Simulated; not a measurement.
# BeMgH₂ (singlet): the correlation ladder, 6-31G, part 2 of 2

Gaussian basis; 6-31G, core rule «outside noble gas», up to 6 orbitals frozen.

## Step 12: CASSCF and MRCISD+Q, 6 electrons in 10 orbitals

Contents of in.yaml:

```yaml
crystal:
  periodic: [false, false, false]
  atoms:
    - {symbol: Be, position_ang: [0.000000, -0.064014, 1.914191]}
    - {symbol: Mg, position_ang: [0.000000, -0.036767, -0.656886]}
    - {symbol: H, position_ang: [0.000000, 1.049072, 1.031751]}
    - {symbol: H, position_ang: [0.000000, 0.409865, -2.307047]}
basis:
  gaussian: {orbitals: 6-31G}
correlation: {method: fic_mrcisd_q, electrons: outside_noble_gas, active_space: {window: {electrons: 6, orbitals: 10}, shells: [{species: Be, l: s, shell: 2}, {species: Be, l: p, shell: 2}, {species: H, l: s, shell: 1}, {species: Mg, l: s, shell: 3}, {species: Mg, l: p, shell: 3}]}}
```

On the command line:

```
$ dft run in.yaml --threads 1 --pin off --events-out ev --progress --plain --max-ram 2393MiB
```

What it wrote (excerpt; [...] marks lines left out):

```text
Functional definition: HF
  name "HF"
  cite "Fock, Z. Phys. 61, 126 (1930) doi:10.1007/BF01340294"
  parent pbe
[...]
559 factors; integrals over basis functions are off by at most 1.9e-7 eV
[...]
mean field -5857.20956697 eV, -215.2484814270 hartree, gradient 8.3e-7 eV, S^2 0.000000; 0 other end points of the search recorded, 0 dependent functions left out; unrestricted orbitals would lower it
reference -5857.20956697 eV, -215.2484814270 hartree; 9, 9 occupied and 17, 17 virtual orbitals, 559 factors
state -5859.23554151 eV, -215.3229346180 hartree
contracted CI cycle   1: correlation 0.00000000 eV, 0.0000000000 hartree, residual 2.70e0 eV
contracted CI cycle   2: correlation -0.21354593 eV, -0.0078476682 hartree, residual 7.45e-1 eV
contracted CI cycle   3: correlation -0.22848989 eV, -0.0083968487 hartree, residual 1.96e-1 eV
contracted CI cycle   4: correlation -0.22948649 eV, -0.0084334729 hartree, residual 6.29e-2 eV
contracted CI cycle   5: correlation -0.22958300 eV, -0.0084370197 hartree, residual 2.19e-2 eV
contracted CI cycle   6: correlation -0.22959529 eV, -0.0084374714 hartree, residual 6.89e-3 eV
contracted CI cycle   7: correlation -0.22959651 eV, -0.0084375160 hartree, residual 2.27e-3 eV
contracted CI cycle   8: correlation -0.22959664 eV, -0.0084375208 hartree, residual 7.03e-4 eV
state -5859.23554151 eV, -215.3229346180 hartree; corrected -5859.46714538 eV, -215.3314459031 hartree
Total energy: -5859.46714538 eV, -215.3314459031 hartree
Checks for a lower state left out: starts, orbital_swaps
```

Wall time 4.9 s (1 thread of Arm Neoverse V2, shared host); peak memory 0.51 GiB.

From the report: 7,232 determinants; active occupations 1.97, 1.96, 1.74, 0.21, 0.04, 0.03, 0.02, 0.01, 0.01, 0.00.

## Step 13: CASSCF and NEVPT2, 6 electrons in 10 orbitals

Contents of in.yaml:

```yaml
crystal:
  periodic: [false, false, false]
  atoms:
    - {symbol: Be, position_ang: [0.000000, -0.064014, 1.914191]}
    - {symbol: Mg, position_ang: [0.000000, -0.036767, -0.656886]}
    - {symbol: H, position_ang: [0.000000, 1.049072, 1.031751]}
    - {symbol: H, position_ang: [0.000000, 0.409865, -2.307047]}
basis:
  gaussian: {orbitals: 6-31G}
correlation: {method: sc_nevpt2, electrons: outside_noble_gas, active_space: {window: {electrons: 6, orbitals: 10}, shells: [{species: Be, l: s, shell: 2}, {species: Be, l: p, shell: 2}, {species: H, l: s, shell: 1}, {species: Mg, l: s, shell: 3}, {species: Mg, l: p, shell: 3}]}}
```

Same command.

What it wrote:

```text
Functional definition: HF
  name "HF"
  cite "Fock, Z. Phys. 61, 126 (1930) doi:10.1007/BF01340294"
  parent pbe
  exchange = exact_x
  correlation = 0
559 factors; integrals over basis functions are off by at most 1.9e-7 eV
mean field evaluation 1: about -5856.2882 eV, gradient 8.3e0 eV
mean field evaluation 2: about -5856.3097 eV, gradient 8.3e0 eV
mean field evaluation 4: about -5857.1526 eV, gradient 1.2e0 eV
mean field evaluation 8: about -5857.2096 eV, gradient 3.3e-3 eV
mean field -5857.20956697 eV, -215.2484814270 hartree, gradient 8.3e-7 eV, S^2 0.000000; 0 other end points of the search recorded, 0 dependent functions left out; unrestricted orbitals would lower it
reference -5857.20956697 eV, -215.2484814270 hartree; 9, 9 occupied and 17, 17 virtual orbitals, 559 factors
state -5859.23554151 eV, -215.3229346180 hartree
state -5859.23554151 eV, -215.3229346180 hartree; corrected -5859.38845638 eV, -215.3285541360 hartree
Total energy: -5859.38845638 eV, -215.3285541360 hartree
Checks for a lower state left out: starts, orbital_swaps
```

It took 2.9 s on 1 thread of Arm Neoverse V2, shared host.

From the report: 7,232 determinants; active occupations 1.97, 1.96, 1.74, 0.21, 0.04, 0.03, 0.02, 0.01, 0.01, 0.00.

## Step 14: Full CI

Contents of in.yaml:

```yaml
crystal:
  periodic: [false, false, false]
  atoms:
    - {symbol: Be, position_ang: [0.000000, -0.064014, 1.914191]}
    - {symbol: Mg, position_ang: [0.000000, -0.036767, -0.656886]}
    - {symbol: H, position_ang: [0.000000, 1.049072, 1.031751]}
    - {symbol: H, position_ang: [0.000000, 0.409865, -2.307047]}
basis:
  gaussian: {orbitals: 6-31G}
correlation: {method: fci, electrons: outside_noble_gas}
```

The command is unchanged.

What it wrote:

```text
Functional definition: HF
  name "HF"
  cite "Fock, Z. Phys. 61, 126 (1930) doi:10.1007/BF01340294"
  parent pbe
  exchange = exact_x
  correlation = 0
559 factors; integrals over basis functions are off by at most 1.9e-7 eV
mean field evaluation 1: about -5856.2882 eV, gradient 8.3e0 eV
mean field evaluation 2: about -5856.3097 eV, gradient 8.3e0 eV
mean field evaluation 4: about -5857.1526 eV, gradient 1.2e0 eV
mean field evaluation 8: about -5857.2096 eV, gradient 3.3e-3 eV
mean field -5857.20956697 eV, -215.2484814270 hartree, gradient 8.3e-7 eV, S^2 0.000000; 0 other end points of the search recorded, 0 dependent functions left out; unrestricted orbitals would lower it
mean field evaluation 16: about -5857.2576 eV, gradient 4.6e0 eV
6 core orbitals not correlated: weight in the atoms' cores, before any rotation towards them, 1.000 or more for the frozen orbitals, at most 0.000 for the correlated occupied ones
reference -5857.20956697 eV, -215.2484814270 hartree; 3, 3 occupied and 17, 17 virtual orbitals, 559 factors
state -5859.47856627 eV, -215.3318656132 hartree
Total energy: -5859.47856627 eV, -215.3318656132 hartree
```

Wall time 2.7 s (1 thread of Arm Neoverse V2, shared host).

From the report: 664,592 determinants, symmetry A'.

## Step 15: Natural occupations

Natural occupations of the FCI state about the gap (report; correlated orbitals 1 to 10): 1.969, 1.950, 1.731, 0.214, 0.039, 0.036, 0.020, 0.016, 0.009, 0.004. The count of effectively unpaired electrons, Σ n²(2 − n)², is 0.39; a single determinant of this spin has 0.

## Step 16: The ladder

The yardstick is full CI for this spin, exact in this basis with these frozen cores. Rows without a time are mean-field rows or come out of runs for another level: lower rungs of the coupled-cluster runs, CASSCF and MRCISD of the multireference runs, or the Hartree-Fock search.

Differences are taken before rounding.

| method | energy from the lowest RHF (kJ/mol) | from FCI (kJ/mol) | time |
| --- | --- | --- | --- |
| RHF | 0.0 | +218.9 |  |
| UHF | -68.8 | +150.1 |  |
| RMP2 | -134.0 | +84.9 |  |
| UMP2 | -161.8 | +57.1 |  |
| CISD | -196.6 | +22.3 | 0.33 s |
| RCCSD | -210.4 | +8.6 |  |
| UCCSD | -213.1 | +5.9 |  |
| RCCSD(T) | -215.8 | +3.1 | 0.3 s |
| UCCSD(T) | -215.9 | +3.1 | 1.1 s |
| BCCD(T) | -215.8 | +3.1 | 0.33 s |
| RCCSDT | -218.3 | +0.6 |  |
| UCCSDT | -218.4 | +0.6 |  |
| CISDTQ | -218.4 | +0.5 | 0.81 s |
| RCCSDT(Q) | -218.8 | +0.2 | 0.63 s |
| UCCSDT(Q) | -218.7 | +0.2 | 3 s |
| RCCSDTQ | -218.9 | 0.0 | 3.3 s |
| UCCSDTQ | -218.9 | 0.0 | 22 s |
| CASSCF valence | -195.5 | +23.4 |  |
| NEVPT2 valence | -210.2 | +8.7 | 2.9 s |
| MRCISD valence | -217.6 | +1.3 |  |
| MRCISD+Q valence | -217.8 | +1.1 | 4.9 s |
| FCI | -218.9 | 0 | 2.7 s |

Among the levels timed on like hardware and quicker than the yardstick, those that no quicker one beats, quickest first: RCCSD(T) (0.3 s, +3.1 kJ/mol); BCCD(T) (0.33 s, +3.1 kJ/mol); RCCSDT(Q) (0.63 s, +0.2 kJ/mol).

## Step 17: Outcome

What follows sums up all 2 parts.

```
                         quantity                                                                                                                          value
          FCI from the RHF energy                                                                                                                     -2.2691 eV
                    RMP2 from FCI                                                                                                                   +84.9 kJ/mol
                    UMP2 from FCI                                                                                                                   +57.1 kJ/mol
                   RCCSD from FCI                                                                                                                    +8.6 kJ/mol
                RCCSD(T) from FCI                                                                                                                    +3.1 kJ/mol
                UCCSD(T) from FCI                                                                                                                    +3.1 kJ/mol
               RCCSDT(Q) from FCI                                                                                                                    +0.2 kJ/mol
               UCCSDT(Q) from FCI                                                                                                                    +0.2 kJ/mol
          NEVPT2 valence from FCI                                                                                                                    +8.7 kJ/mol
        MRCISD+Q valence from FCI                                                                                                                    +1.1 kJ/mol
levels within 1 kcal/mol (43 meV)  RCCSD(T), UCCSD(T), BCCD(T), RCCSDT, UCCSDT, CISDTQ, RCCSDT(Q), UCCSDT(Q), RCCSDTQ, UCCSDTQ, MRCISD valence, MRCISD+Q valence
                    T1 diagnostic                                                                                                                          0.038
   effectively unpaired electrons                                                                                                                           0.39
```

RCCSD(T) misses by +3.1 kJ/mol, 1.4 % of the correlation energy. The occupations show static correlation (0.39 effectively unpaired electrons where one determinant has 0). Of the multireference levels listed MRCISD+Q valence comes nearest in total energy (+1.1 kJ/mol), which doesn't show that its space is the better one. These misses are within one basis, not against nature.

RCCSDT(Q) reaches 0.2 kJ/mol from the reference in 0.63 s, where FCI took 2.7 s; the quickest level in the cost chart, RCCSD(T), takes 0.3 s and misses by 3.1 kJ/mol.
